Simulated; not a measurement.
System: antifluorite Mg2Ge. Method: r²SCAN+rVV10 (plane waves, PAW).

Numerical settings: plane-wave cutoff 560 eV, 10×10×10 k mesh, Fermi–Dirac smearing 0.01 eV, scalar-relativistic PAW data made under PBE.

Cell (relaxed at this level):

Mg$_{2}$Ge has the cubic space group Fm-3m (No. 225), the anti-fluorite structure, Pearson symbol cF12. Cell: a = b = c = 6.3530 Å, α = β = γ = 90.00°. Mg on 8c has 4 Ge at 2.751 Å (tetrahedral). Ge on 4a sees 8 Mg at 2.751 Å (cubic). (Neighbours: up to the widest gap in distance over summed covalent radii, below 1.35, at either atom; cation-cation and far metal-metal contacts left out.)
(The calculation used a cell of 3 atoms; values per cell refer to that cell.)

**Question.** Predict the bulk modulus, band gap, smallest direct gap on the k points sampled and pressure derivative B′ of the bulk modulus.

**Answer.** 
- bulk modulus: 56.6 GPa
- band gap: 0.40 eV (indirect)
- smallest direct gap on the k points sampled: 1.68 eV
- pressure derivative B′ of the bulk modulus: 4.1

Measured, for comparison: band gap 0.74 eV (temperature not stated, no zero-point or thermal correction, indirect, Γ–X; as tabulated in Ryu et al. (2019), arXiv:1905.06140).

Spin–orbit coupling is not included.

The computed numbers hold no vibrational or temperature effects.

It cost around 110 core-seconds (rough) of CPU time.

The program is an electronic-structure code.
